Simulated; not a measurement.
Results of RPBE (PAW) for chalcopyrite ZnSiP2.

Run with plane-wave cutoff 520 eV, 10×10×10 k mesh, Fermi–Dirac smearing 0.01 eV, scalar-relativistic PAW data made under PBE.

Computed at the level's own relaxed cell.

Q: Predict the equilibrium volume per atom, band gap and bulk modulus B0.

A: 
equilibrium volume per atom: 19.83 Å³/atom
band gap: 1.49 eV (direct)
bulk modulus B0: 78.1 GPa

Measured, for comparison: band gap 2.1 eV (temperature not stated, no zero-point or thermal correction, single crystal, optical, our sources range from 2.07 to 2.30; as tabulated in Martinez et al. (2015), arXiv:1506.05371). Computed (rounded) less measured: band gap -0.61 eV (-0.58 eV to -0.81 eV over the range).

Note: the bulk modulus comes from volumes at which shape and atoms were relaxed.

It cost roughly 23 core-minutes of CPU time.

The program is an electronic-structure code.
